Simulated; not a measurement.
# Al2 (triplet): wave-function methods side by side at distance Al1–Al2 = 2.719 Å, cc-pVTZ

Aim: climb from Hartree-Fock through coupled cluster and multireference methods for Al2 (triplet) at one geometry and basis, and see what each rung misses.

The runs use an electronic-structure code, Gaussian basis; cc-pVTZ, core rule «outside noble gas», up to 10 orbitals frozen.

Plan: UHF; CCSD(T) on ROHF; CCSD(T) on UHF; BCCD(T) on ROHF; CISD; CCSDT(Q) on ROHF; CCSDT(Q) on UHF; CASSCF and MRCISD+Q, 4 electrons in 4 orbitals; CASSCF and NEVPT2, 4 electrons in 4 orbitals; CASSCF and MRCISD+Q, 6 electrons in 8 orbitals; CASSCF and NEVPT2, 6 electrons in 8 orbitals; Full CI.

### 1 The geometry

The geometry derives from a PBE0/def2-TZVP stationary point (not a proven minimum). One bond is set to the value named and the two fragments are kept rigid.

2 atoms, charge 0, spin multiplicity 3.

Atoms are counted from 1 here; the program's logs count them from 0.

Bond lengths: Al1–Al2 2.719 Å.

In the tables R marks a restricted open-shell determinant and U an unrestricted one; 'pair' is the active space of 4 electrons in 4 orbitals; 'valence' is the active space of 6 electrons in 8 orbitals; energies count from the table's Hartree-Fock row.

### 2 UHF

File in.yaml:

```yaml
crystal:
  periodic: [false, false, false]
  atoms:
    - {symbol: Al, position_ang: [0.000000, 0.000000, 0.000000]}
    - {symbol: Al, position_ang: [0.000000, 0.000000, 2.719000]}
basis:
  gaussian: {orbitals: cc-pVTZ}
magnetization: {spin_polarized: true, initial_magnetization: 2}
hamiltonian: {xc: hf}
output: {orbitals: {seedname: orbitals}}
```

On the command line:

```bash
> dft run in.yaml --threads 1 --pin off --events-out ev --progress --plain --max-ram 4096MiB --backend cpu
```

The program printed:

```text
Functional definition: HF
  name "HF"
  cite "Fock, Z. Phys. 61, 126 (1930) doi:10.1007/BF01340294"
  parent pbe
  exchange = exact_x
  correlation = 0
684 factors; their error is unknown
mean field evaluation 1: about -13163.6496 eV, gradient 3.2e0 eV
mean field evaluation 2: about -13163.8336 eV, gradient 1.4e0 eV
mean field evaluation 4: about -13163.9031 eV, gradient 3.6e-1 eV
mean field evaluation 8: about -13164.1025 eV, gradient 1.9e-1 eV
mean field evaluation 16: about -13164.1460 eV, gradient 4.4e-1 eV
mean field evaluation 32: about -13164.5217 eV, gradient 1.7e-5 eV
mean field evaluation 64: about -13164.3307 eV, gradient 4.8e-1 eV
mean field evaluation 96: about -13164.4591 eV, gradient 5.7e-1 eV
mean field evaluation 128: about -13164.5186 eV, gradient 3.8e-1 eV
mean field -13164.52168554 eV, -483.7872487101 hartree, gradient 1.6e-6 eV, S^2 2.039226; 4 other end points of the search recorded, 0 dependent functions left out
reference -13164.52168554 eV, -483.7872487101 hartree; 14, 12 occupied and 54, 56 virtual orbitals, 684 factors
Total energy: -13164.52168554 eV, -483.7872487101 hartree
```

Run time: 2.2 s. Hardware: 1 thread of AMD EPYC 7R13, shared host.

From the report: ⟨S²⟩ of the determinant 2.039 (pure triplet: 2.00).

### 3 CCSD(T) on ROHF

File in.yaml:

```yaml
crystal:
  periodic: [false, false, false]
  atoms:
    - {symbol: Al, position_ang: [0.000000, 0.000000, 0.000000]}
    - {symbol: Al, position_ang: [0.000000, 0.000000, 2.719000]}
basis:
  gaussian: {orbitals: cc-pVTZ}
magnetization: {spin_polarized: false, initial_magnetization: 2}
correlation: {method: ccsd_t, electrons: outside_noble_gas}
output: {forces: true}
```

Launched as before.

The program printed, cut to the lines that bear on the results:

```text
Functional definition: HF
  name "HF"
  cite "Fock, Z. Phys. 61, 126 (1930) doi:10.1007/BF01340294"
  parent pbe
[...]
445 factors; integrals over basis functions are off by at most 9.8e-4 eV
[...]
mean field -13164.36615168 eV, -483.7815329464 hartree, gradient 6.9e-6 eV, S^2 2.000000; 16 other end points of the search recorded, 0 dependent functions left out
[...]
determinant -13164.36615168 eV, -483.7815329464 hartree, with singles and doubles -13167.85046793 eV, -483.9095792068 hartree
determinant -13163.97712441 eV, -483.7672364577 hartree, with singles and doubles -13167.59996966 eV, -483.9003735653 hartree
determinant -13162.68514125 eV, -483.7197569527 hartree, with singles and doubles -13166.09936098 eV, -483.8452272132 hartree
determinant -13162.06229127 eV, -483.6968676380 hartree, with singles and doubles -13165.81612034 eV, -483.8348183119 hartree
[...]
determinant -13163.97712441 eV, -483.7672364577 hartree, with singles and doubles -13167.49987618 eV, -483.8966951976 hartree
10 core orbitals not correlated: weight in the atoms' cores, before any rotation towards them, 1.000 or more for the frozen orbitals, at most 0.000 for the correlated occupied ones
reference -13164.36615168 eV, -483.7815329464 hartree; 4, 2 occupied and 54, 56 virtual orbitals, 445 factors
second order -2.60424154 eV of doubles, -0.07242359 eV of singles
cycle   1  -3.38561661 eV  change    1.4e-6 eV  update   3.7e-6
[...]
cycle   5  -3.38561630 eV  change    4.0e-8 eV  update   1.0e-7
perturbative correction -0.18083754 eV, -0.0066456571 hartree
[...]
Total energy: -13167.93260552 eV, -483.9125977077 hartree
Atom 0 at     0.000000     0.000000     0.000000 Å, force     0.000000    -0.000000    -0.029308 eV/Å
Atom 1 at     0.000000     0.000000     2.719000 Å, force    -0.000000     0.000000     0.029308 eV/Å
Dipole moment:    -0.000000    -0.000000     0.000000 e Å
```

It took 11 s on 1 thread of AMD EPYC 7R13, shared host; peak memory 0.29 GiB.

From the report: correlation -3.5665 eV; T1 0.031; largest double amplitude 0.10.

### 4 CCSD(T) on UHF

Changes to in.yaml since step 3:

```diff
@@ -7,3 +7,3 @@
   gaussian: {orbitals: cc-pVTZ}
-magnetization: {spin_polarized: false, initial_magnetization: 2}
+magnetization: {spin_polarized: true, initial_magnetization: 2}
 correlation: {method: ccsd_t, electrons: outside_noble_gas}
```

Same command.

The program printed, cut to the lines that bear on the results:

```text
Functional definition: HF
  name "HF"
  cite "Fock, Z. Phys. 61, 126 (1930) doi:10.1007/BF01340294"
  parent pbe
[...]
445 factors; integrals over basis functions are off by at most 9.8e-4 eV
[...]
mean field -13164.52201554 eV, -483.7872608375 hartree, gradient 2.2e-6 eV, S^2 2.039226; 19 other end points of the search recorded, 0 dependent functions left out
determinant -13164.52201554 eV, -483.7872608375 hartree, with singles and doubles -13167.85241845 eV, -483.9096508869 hartree
determinant -13164.10305541 eV, -483.7718643370 hartree, with singles and doubles -13167.59748453 eV, -483.9002822383 hartree
determinant -13162.91185771 eV, -483.7280886287 hartree, with singles and doubles -13166.10127840 eV, -483.8452976771 hartree
determinant -13162.24702294 eV, -483.7036564017 hartree, with singles and doubles -13165.82245968 eV, -483.8350512784 hartree
[...]
determinant -13164.10305541 eV, -483.7718643370 hartree, with singles and doubles -13167.51051084 eV, -483.8970860143 hartree
10 core orbitals not correlated: weight in the atoms' cores, before any rotation towards them, 1.000 or more for the frozen orbitals, at most 0.000 for the correlated occupied ones
reference -13164.52201554 eV, -483.7872608375 hartree; 4, 2 occupied and 54, 56 virtual orbitals, 445 factors
second order -2.48783679 eV of doubles, -0.00000000 eV of singles
cycle   1  -3.23824998 eV  change    1.6e-6 eV  update   3.5e-6
[...]
cycle   5  -3.23824834 eV  change   -3.8e-8 eV  update   9.0e-8
perturbative correction -0.17187097 eV, -0.0063161418 hartree
[...]
Total energy: -13167.93213485 eV, -483.9125804108 hartree
Atom 0 at     0.000000     0.000000     0.000000 Å, force     0.000000    -0.000000    -0.030357 eV/Å
Atom 1 at     0.000000     0.000000     2.719000 Å, force     0.000000    -0.000000     0.030357 eV/Å
Dipole moment:     0.000000    -0.000000     0.000000 e Å
```

Run time: 12 s. Hardware: 1 thread of AMD EPYC 7R13, shared host; peak memory 0.28 GiB.

From the report: ⟨S²⟩ of the determinant 2.039 (pure triplet: 2.00); correlation -3.4101 eV; T1 0.025; largest double amplitude 0.10.

### 5 BCCD(T) on ROHF

File in.yaml:

```yaml
crystal:
  periodic: [false, false, false]
  atoms:
    - {symbol: Al, position_ang: [0.000000, 0.000000, 0.000000]}
    - {symbol: Al, position_ang: [0.000000, 0.000000, 2.719000]}
basis:
  gaussian: {orbitals: cc-pVTZ}
magnetization: {spin_polarized: false, initial_magnetization: 2}
correlation: {method: bccd_t, electrons: outside_noble_gas}
```

Launched as before.

The program printed, cut to the lines that bear on the results:

```text
Functional definition: HF
  name "HF"
  cite "Fock, Z. Phys. 61, 126 (1930) doi:10.1007/BF01340294"
  parent pbe
[...]
445 factors; integrals over basis functions are off by at most 9.8e-4 eV
[...]
mean field -13164.36615168 eV, -483.7815329464 hartree, gradient 6.9e-6 eV, S^2 2.000000; 16 other end points of the search recorded, 0 dependent functions left out
[...]
determinant -13164.36615168 eV, -483.7815329464 hartree, with singles and doubles -13167.85046793 eV, -483.9095792068 hartree
determinant -13163.97712441 eV, -483.7672364577 hartree, with singles and doubles -13167.59996966 eV, -483.9003735653 hartree
determinant -13162.68514125 eV, -483.7197569527 hartree, with singles and doubles -13166.09936098 eV, -483.8452272132 hartree
determinant -13162.06229127 eV, -483.6968676380 hartree, with singles and doubles -13165.81612034 eV, -483.8348183119 hartree
determinant -13161.71624308 eV, -483.6841506017 hartree, with singles and doubles -13165.67847483 eV, -483.8297599325 hartree
determinant -13161.30861559 eV, -483.6691705674 hartree, with singles and doubles -13164.75802457 eV, -483.7959340095 hartree
determinant -13164.36615168 eV, -483.7815329464 hartree, with singles and doubles -13167.75176971 eV, -483.9059521141 hartree
determinant -13163.97712441 eV, -483.7672364577 hartree, with singles and doubles -13167.49987618 eV, -483.8966951976 hartree
10 core orbitals not correlated: weight in the atoms' cores, before any rotation towards them, 1.000 or more for the frozen orbitals, at most 0.000 for the correlated occupied ones
reference -13164.36615168 eV, -483.7815329464 hartree; 4, 2 occupied and 54, 56 virtual orbitals, 445 factors
second order -2.60424154 eV of doubles, -0.07242359 eV of singles
cycle   1  -3.38845753 eV  change   -2.8e-3 eV  update   5.4e-3
[...]
cycle   8  -3.38518200 eV  change   -1.2e-6 eV  update   5.3e-6
perturbative correction -0.18092924 eV, -0.0066490269 hartree
Total energy: -13167.93226292 eV, -483.9125851171 hartree
```

Wall time 8.5 s (1 thread of AMD EPYC 7R13, shared host).

From the report: correlation -3.5661 eV; largest double amplitude 0.09.

### 6 CISD

Changes to in.yaml since step 5:

```diff
@@ -8,2 +8,2 @@
 magnetization: {spin_polarized: false, initial_magnetization: 2}
-correlation: {method: bccd_t, electrons: outside_noble_gas}
+correlation: {active_space: {ras: {orbitals: [2, 2, 54], electrons: 6, max_holes: 2, max_particles: 2}, fixed_orbitals: true}}
```

Launched as before.

The program printed:

```text
Functional definition: HF
  name "HF"
  cite "Fock, Z. Phys. 61, 126 (1930) doi:10.1007/BF01340294"
  parent pbe
  exchange = exact_x
  correlation = 0
445 factors; integrals over basis functions are off by at most 9.8e-4 eV
mean field evaluation 1: about -13163.7567 eV, gradient 2.7e0 eV
mean field evaluation 2: about -13163.8112 eV, gradient 2.8e0 eV
mean field evaluation 4: about -13163.9716 eV, gradient 3.8e-1 eV
mean field evaluation 8: about -13163.9771 eV, gradient 2.9e-4 eV
mean field evaluation 16: about -13164.0169 eV, gradient 3.5e-1 eV
mean field evaluation 32: about -13163.8855 eV, gradient 1.1e-1 eV
mean field evaluation 64: about -13164.3662 eV, gradient 2.5e-5 eV
mean field evaluation 96: about -13163.5267 eV, gradient 3.9e0 eV
mean field -13164.36615168 eV, -483.7815329464 hartree, gradient 6.9e-6 eV, S^2 2.000000; 11 other end points of the search recorded, 0 dependent functions left out
reference -13164.36615168 eV, -483.7815329464 hartree; 14, 12 occupied and 54, 56 virtual orbitals, 445 factors
state -13167.59198665 eV, -483.9000801949 hartree
Total energy: -13167.59198665 eV, -483.9000801949 hartree
```

Run time: 3 s. Hardware: 1 thread of AMD EPYC 7R13, shared host.

From the report: 15,550 determinants.

### 7 CCSDT(Q) on ROHF

Changes to in.yaml since step 6:

```diff
@@ -8,2 +8,2 @@
 magnetization: {spin_polarized: false, initial_magnetization: 2}
-correlation: {active_space: {ras: {orbitals: [2, 2, 54], electrons: 6, max_holes: 2, max_particles: 2}, fixed_orbitals: true}}
+correlation: {method: ccsdt_q, electrons: outside_noble_gas}
```

On the command line:

```bash
> dft run in.yaml --threads 2 --pin off --events-out ev --progress --plain --max-ram 24576MiB --backend cuda --devices 0, --max-vram 18GiB
```

The program printed, cut to the lines that bear on the results:

```text
Functional definition: HF
  name "HF"
  cite "Fock, Z. Phys. 61, 126 (1930) doi:10.1007/BF01340294"
  parent pbe
[...]
767 factors; integrals over basis functions are off by at most 1.9e-7 eV
[...]
mean field -13164.36615318 eV, -483.7815330014 hartree, gradient 7.2e-6 eV, S^2 2.000000; 18 other end points of the search recorded, 0 dependent functions left out
[...]
determinant -13164.36615318 eV, -483.7815330014 hartree, with singles and doubles -13167.85047191 eV, -483.9095793530 hartree
determinant -13163.97713408 eV, -483.7672368131 hartree, with singles and doubles -13167.59997505 eV, -483.9003737632 hartree
determinant -13162.68515381 eV, -483.7197574140 hartree, with singles and doubles -13166.09937187 eV, -483.8452276136 hartree
determinant -13162.06229228 eV, -483.6968676749 hartree, with singles and doubles -13165.81616257 eV, -483.8348198638 hartree
determinant -13161.71623032 eV, -483.6841501327 hartree, with singles and doubles -13165.67843262 eV, -483.8297583815 hartree
determinant -13161.30861023 eV, -483.6691703707 hartree, with singles and doubles -13164.75802923 eV, -483.7959341808 hartree
determinant -13164.36615318 eV, -483.7815330014 hartree, with singles and doubles -13167.75177039 eV, -483.9059521390 hartree
determinant -13163.97713408 eV, -483.7672368131 hartree, with singles and doubles -13167.49987968 eV, -483.8966953261 hartree
[...]
10 core orbitals not correlated: weight in the atoms' cores, before any rotation towards them, 1.000 or more for the frozen orbitals, at most 0.000 for the correlated occupied ones
reference -13164.36615318 eV, -483.7815330014 hartree; 4, 2 occupied and 54, 56 virtual orbitals, 767 factors
second order -2.60424604 eV of doubles, -0.07242360 eV of singles
cycle   1  -3.14116162 eV  change   -4.6e-1 eV  update   9.4e-2
[...]
cycle  17  -3.61159844 eV  change    4.4e-7 eV  update   4.1e-7
perturbative correction -0.01066681 eV, -0.0003919981 hartree
Total energy: -13167.98841843 eV, -483.9146487943 hartree
```

Run time: 10 s. Hardware: 1 × H100 (card shared with other runs) with 2 threads of AMD EPYC 7R13, shared host; peak host memory 0.87 GiB.

From the report: correlation -3.6223 eV; T1 0.032; largest double amplitude 0.12.

### 8 CCSDT(Q) on UHF

Changes to in.yaml since step 7:

```diff
@@ -7,3 +7,3 @@
   gaussian: {orbitals: cc-pVTZ}
-magnetization: {spin_polarized: false, initial_magnetization: 2}
+magnetization: {spin_polarized: true, initial_magnetization: 2}
 correlation: {method: ccsdt_q, electrons: outside_noble_gas}
```

Launched as before.

The program printed, cut to the lines that bear on the results:

```text
Functional definition: HF
  name "HF"
  cite "Fock, Z. Phys. 61, 126 (1930) doi:10.1007/BF01340294"
  parent pbe
[...]
767 factors; integrals over basis functions are off by at most 1.9e-7 eV
[...]
mean field -13164.52201706 eV, -483.7872608935 hartree, gradient 5.3e-7 eV, S^2 2.039226; 19 other end points of the search recorded, 0 dependent functions left out
determinant -13164.52201706 eV, -483.7872608935 hartree, with singles and doubles -13167.85242221 eV, -483.9096510253 hartree
determinant -13164.10306451 eV, -483.7718646713 hartree, with singles and doubles -13167.59748877 eV, -483.9002823940 hartree
determinant -13162.91186973 eV, -483.7280890704 hartree, with singles and doubles -13166.10128821 eV, -483.8452980377 hartree
determinant -13162.24702407 eV, -483.7036564432 hartree, with singles and doubles -13165.82246489 eV, -483.8350514697 hartree
[...]
determinant -13161.40109020 eV, -483.6725689468 hartree, with singles and doubles -13164.76867984 eV, -483.7963255832 hartree
determinant -13164.52201706 eV, -483.7872608935 hartree, with singles and doubles -13167.76026740 eV, -483.9062643985 hartree
determinant -13164.10306451 eV, -483.7718646713 hartree, with singles and doubles -13167.51051360 eV, -483.8970861156 hartree
10 core orbitals not correlated: weight in the atoms' cores, before any rotation towards them, 1.000 or more for the frozen orbitals, at most 0.000 for the correlated occupied ones
reference -13164.52201706 eV, -483.7872608935 hartree; 4, 2 occupied and 54, 56 virtual orbitals, 767 factors
second order -2.48784110 eV of doubles, -0.00000000 eV of singles
cycle   1  -2.96726248 eV  change   -4.8e-1 eV  update   9.5e-2
[...]
cycle  17  -3.45690843 eV  change   -2.8e-7 eV  update   3.9e-7
perturbative correction -0.01048639 eV, -0.0003853678 hartree
Total energy: -13167.98941189 eV, -483.9146853030 hartree
```

Run time: 9 s. Hardware: 1 × H100 (card shared with other runs) with 2 threads of AMD EPYC 7R13, shared host; peak host memory 0.87 GiB.

From the report: ⟨S²⟩ of the determinant 2.039 (pure triplet: 2.00); correlation -3.4674 eV; T1 0.027; largest double amplitude 0.12.

### 9 CASSCF and MRCISD+Q, 4 electrons in 4 orbitals

File in.yaml:

```yaml
crystal:
  periodic: [false, false, false]
  atoms:
    - {symbol: Al, position_ang: [0.000000, 0.000000, 0.000000]}
    - {symbol: Al, position_ang: [0.000000, 0.000000, 2.719000]}
basis:
  gaussian: {orbitals: cc-pVTZ}
magnetization: {spin_polarized: false, initial_magnetization: 2}
correlation: {method: fic_mrcisd_q, electrons: outside_noble_gas, active_space: {window: {electrons: 4, orbitals: 4}}}
```

The command is unchanged.

The program printed, cut to the lines that bear on the results:

```text
Functional definition: HF
  name "HF"
  cite "Fock, Z. Phys. 61, 126 (1930) doi:10.1007/BF01340294"
  parent pbe
[...]
445 factors; integrals over basis functions are off by at most 9.8e-4 eV
[...]
mean field -13164.36615168 eV, -483.7815329464 hartree, gradient 6.9e-6 eV, S^2 2.000000; 13 other end points of the search recorded, 0 dependent functions left out
reference -13164.36615168 eV, -483.7815329464 hartree; 14, 12 occupied and 54, 56 virtual orbitals, 445 factors
state -13164.77199148 eV, -483.7964472839 hartree
contracted CI cycle   1: correlation 0.00000000 eV, 0.0000000000 hartree, residual 9.42e0 eV
contracted CI cycle   2: correlation -2.67094799 eV, -0.0981555282 hartree, residual 2.14e0 eV
contracted CI cycle   3: correlation -2.82637950 eV, -0.1038675308 hartree, residual 7.69e-1 eV
[...]
contracted CI cycle   3: correlation -2.80649830 eV, -0.1031369102 hartree, residual 6.75e-1 eV
contracted CI cycle   4: correlation -2.82175234 eV, -0.1036974857 hartree, residual 2.32e-1 eV
contracted CI cycle   5: correlation -2.82348223 eV, -0.1037610581 hartree, residual 8.05e-2 eV
contracted CI cycle   6: correlation -2.82367659 eV, -0.1037682009 hartree, residual 2.70e-2 eV
contracted CI cycle   7: correlation -2.82369887 eV, -0.1037690195 hartree, residual 9.99e-3 eV
contracted CI cycle   8: correlation -2.82370192 eV, -0.1037691315 hartree, residual 3.80e-3 eV
contracted CI cycle   9: correlation -2.82370240 eV, -0.1037691494 hartree, residual 1.49e-3 eV
contracted CI cycle  10: correlation -2.82370248 eV, -0.1037691523 hartree, residual 6.10e-4 eV
state -13164.75591917 eV, -483.7958566374 hartree; corrected -13167.93526437 eV, -483.9126954184 hartree
state -13164.77199148 eV, -483.7964472839 hartree; corrected -13167.97802930 eV, -483.9142670005 hartree
Total energy: -13167.97802930 eV, -483.9142670005 hartree
```

Wall time 7.5 s (1 × H100 (card shared with other runs) with 2 threads of AMD EPYC 7R13, shared host); peak host memory 0.81 GiB.

From the report: 16 determinants; active occupations 1.94, 1.01, 0.99, 0.06.

### 10 CASSCF and NEVPT2, 4 electrons in 4 orbitals

Changes to in.yaml since step 9:

```diff
@@ -8,2 +8,2 @@
 magnetization: {spin_polarized: false, initial_magnetization: 2}
-correlation: {method: fic_mrcisd_q, electrons: outside_noble_gas, active_space: {window: {electrons: 4, orbitals: 4}}}
+correlation: {method: sc_nevpt2, electrons: outside_noble_gas, active_space: {window: {electrons: 4, orbitals: 4}}}
```

On the command line:

```bash
> dft run in.yaml --threads 1 --pin off --events-out ev --progress --plain --max-ram 4096MiB --backend cpu
```

The program printed, cut to the lines that bear on the results:

```text
Functional definition: HF
  name "HF"
  cite "Fock, Z. Phys. 61, 126 (1930) doi:10.1007/BF01340294"
  parent pbe
[...]
445 factors; integrals over basis functions are off by at most 9.8e-4 eV
[...]
mean field -13164.36615168 eV, -483.7815329464 hartree, gradient 6.9e-6 eV, S^2 2.000000; 11 other end points of the search recorded, 0 dependent functions left out
reference -13164.36615168 eV, -483.7815329464 hartree; 14, 12 occupied and 54, 56 virtual orbitals, 445 factors
state -13164.77199148 eV, -483.7964472839 hartree
state -13164.77199148 eV, -483.7964472839 hartree; corrected -13167.03346389 eV, -483.8795548621 hartree
state -13164.75591917 eV, -483.7958566374 hartree
state -13164.75591917 eV, -483.7958566374 hartree; corrected -13167.03011363 eV, -483.8794317423 hartree
state -13164.77199148 eV, -483.7964472839 hartree; corrected -13167.03346389 eV, -483.8795548621 hartree
Total energy: -13167.03346389 eV, -483.8795548621 hartree
```

Run time: 7.5 s. Hardware: 1 thread of AMD EPYC 7R13, shared host.

From the report: 16 determinants; active occupations 1.94, 1.01, 0.99, 0.06.

[end of part 1 of 2]
